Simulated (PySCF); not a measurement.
C3H4, charge -1, doublet, at the geometry of the source list (a state made from the parent by changing its charge; the spin is typed, not shown lowest) (in this run its highest filled SCF level lies above zero, so its values depend strongly on the basis, on diffuse functions most of all); PySCF with R2SCAN/def2-SVP.

Here is a job for PySCF.
```python
from pyscf import gto, scf, dft

mol = gto.Mole()
mol.atom = '''
    C    -0.939000   -0.092000   -0.124900
    C     0.487000    0.047700    0.064800
    C     1.667400    0.163400    0.221800
    H    -1.148200   -0.967600   -0.739100
    H    -1.336300    0.792900   -0.621700
    H    -1.432600   -0.209000    0.839600
    H     2.701700    0.264700    0.359400
'''
mol.basis = 'def2-svp'
mol.charge = -1
mol.spin = 1
mol.verbose = 4
mol.build()

mf = dft.UKS(mol)
mf.xc = 'r2scan'
mf.init_guess = 'sap'
mf.kernel()
```

It wrote (shortened):

```
PySCF version 2.14.0

[INPUT] verbose = 4
[INPUT] num. atoms = 7
[INPUT] num. electrons = 23
[INPUT] charge = -1
[INPUT] spin (= nelec alpha-beta = 2S) = 1
[INPUT] symmetry False subgroup None
[INPUT] Mole.unit = angstrom
[INPUT] Symbol           X                Y                Z      unit          X                Y                Z       unit  Magmom
[INPUT]  1 C     -0.939000000000  -0.092000000000  -0.124900000000 AA   -1.774452830967  -0.173854803460  -0.236026792958 Bohr   0.0
[INPUT]  2 C      0.487000000000   0.047700000000   0.064800000000 AA    0.920296622663   0.090139936142   0.122454252872 Bohr   0.0
[INPUT]  3 C      1.667400000000   0.163400000000   0.221800000000 AA    3.150929340100   0.308781248754   0.419141254429 Bohr   0.0
[INPUT]  4 H     -1.148200000000  -0.967600000000  -0.739100000000 AA   -2.169783536226  -1.828498998129  -1.396696578666 Bohr   0.0
[INPUT]  5 H     -1.336300000000   0.792900000000  -0.621700000000 AA   -2.525241020256   1.498363844168  -1.174842731642 Bohr   0.0
[INPUT]  6 H     -1.432600000000  -0.209000000000   0.839600000000 AA   -2.707221646052  -0.394952760034   1.586614054185 Bohr   0.0
[INPUT]  7 H      2.701700000000   0.264700000000   0.359400000000 AA    5.105473070737   0.500210505172   0.679167569169 Bohr   0.0

nuclear repulsion = 59.1917797238149
number of shells = 30
number of NR pGTOs = 100
number of NR cGTOs = 62
basis = def2-svp
ecp = {}

******** <class 'pyscf.dft.uks.UKS'> ********
method = UKS
initial guess = sap
damping factor = 0
level_shift factor = 0
DIIS = <class 'pyscf.scf.diis.CDIIS'>
diis_start_cycle = 1
diis_space = 8
diis_damp = 0
SCF conv_tol = 1e-09
SCF conv_tol_grad = None
SCF max_cycles = 50
direct_scf = True
direct_scf_tol = 1e-13
number electrons alpha = 12  beta = 11
XC library pyscf.dft.libxc version 7.1.2
    S. Lehtola, C. Steigemann, M. J. T. Oliveira, and M. A. L. Marques,  SoftwareX 7, 1–5 (2018)
XC functionals = r2scan
    J. W. Furness, A. D. Kaplan, J. Ning, J. P. Perdew, and J. Sun,  J. Phys. Chem. Lett. 11, 8208–8215 (2020)
    J. W. Furness, A. D. Kaplan, J. Ning, J. P. Perdew, and J. Sun,  J. Phys. Chem. Lett. 11, 9248–9248 (2020)
    J. W. Furness, A. D. Kaplan, J. Ning, J. P. Perdew, and J. Sun,  J. Phys. Chem. Lett. 11, 8208–8215 (2020)
    J. W. Furness, A. D. Kaplan, J. Ning, J. P. Perdew, and J. Sun,  J. Phys. Chem. Lett. 11, 9248–9248 (2020)
radial grids:
    Treutler-Ahlrichs [JCP 102, 346 (1995); DOI:10.1063/1.469408] (M4) radial grids

becke partition: Becke, JCP 88, 2547 (1988); DOI:10.1063/1.454033
pruning grids: <function nwchem_prune>
grids dens level: 3
symmetrized grids: False
atomic radii adjust function: <function treutler_atomic_radii_adjust>
small_rho_cutoff = 0
Set gradient conv threshold to 3.16228e-05
Initial guess from superposition of atomic potentials (doi:10.1021/acs.jctc.8b01089)
This is the Gaussian fit version as described in doi:10.1063/5.0004046.
Found SAP basis sapgrasplarge

WARN: SAP basis coefficients must be equal or closeto total electronic charge: -22.0 !≃ 23
Check fails with value 1.0

tot grids = 81592
init E= -115.470809079788

cycle= 1 E= -113.992187167421  delta_E= 1.48  |g|= 1.86  |ddm|= 15.9
cycle= 2 E= -105.186627675984  delta_E= 8.81  |g|= 3.71  |ddm|= 16.7
cycle= 3 E= -116.195208923181  delta_E=  -11  |g|=  0.5  |ddm|= 5.51
cycle= 4 E= -116.1776586515  delta_E= 0.0176  |g|= 0.515  |ddm|= 17.4
cycle= 5 E= -116.332368271649  delta_E= -0.155  |g|= 0.141  |ddm|=   17
cycle= 6 E= -116.332057636697  delta_E= 0.000311  |g|= 0.151  |ddm|= 16.5
cycle= 7 E= -116.350886501281  delta_E= -0.0188  |g|= 0.0259  |ddm|= 9.42
cycle= 8 E= -116.351593724071  delta_E= -0.000707  |g|= 0.00604  |ddm|= 1.73
cycle= 9 E= -116.351594584398  delta_E= -8.6e-07  |g|= 0.00663  |ddm|= 0.213
cycle= 10 E= -116.351626946269  delta_E= -3.24e-05  |g|= 0.00135  |ddm|= 0.252
cycle= 11 E= -116.351630797646  delta_E= -3.85e-06  |g|= 0.0017  |ddm|= 0.128
cycle= 12 E= -116.351637729241  delta_E= -6.93e-06  |g|= 0.00149  |ddm|= 0.0887
cycle= 13 E= -116.351630720862  delta_E= 7.01e-06  |g|= 0.0011  |ddm|= 0.122
cycle= 14 E= -116.35162125296  delta_E= 9.47e-06  |g|= 0.000598  |ddm|= 0.264
cycle= 15 E= -116.351620365974  delta_E= 8.87e-07  |g|= 0.000452  |ddm|= 0.087
cycle= 16 E= -116.351620500937  delta_E= -1.35e-07  |g|= 0.000212  |ddm|= 0.0695
cycle= 17 E= -116.351620120376  delta_E= 3.81e-07  |g|= 0.000666  |ddm|= 0.0746
cycle= 18 E= -116.35162027709  delta_E= -1.57e-07  |g|= 0.000527  |ddm|= 0.00748
cycle= 19 E= -116.351620491067  delta_E= -2.14e-07  |g|= 0.000219  |ddm|= 0.00766
cycle= 20 E= -116.351620499826  delta_E= -8.76e-09  |g|= 0.000175  |ddm|= 0.0189
cycle= 21 E= -116.351620529382  delta_E= -2.96e-08  |g|= 5.92e-05  |ddm|= 0.0114
cycle= 22 E= -116.351620532939  delta_E= -3.56e-09  |g|= 7.98e-06  |ddm|= 0.0121
cycle= 23 E= -116.351620532959  delta_E= -2.05e-11  |g|= 7.77e-06  |ddm|= 0.000706
Extra cycle  E= -116.351620531924  delta_E= 1.04e-09  |g|= 3.54e-05  |ddm|= 0.0022
converged SCF energy = -116.351620531924  <S^2> = 0.75282064  2S+1 = 2.0028187
```
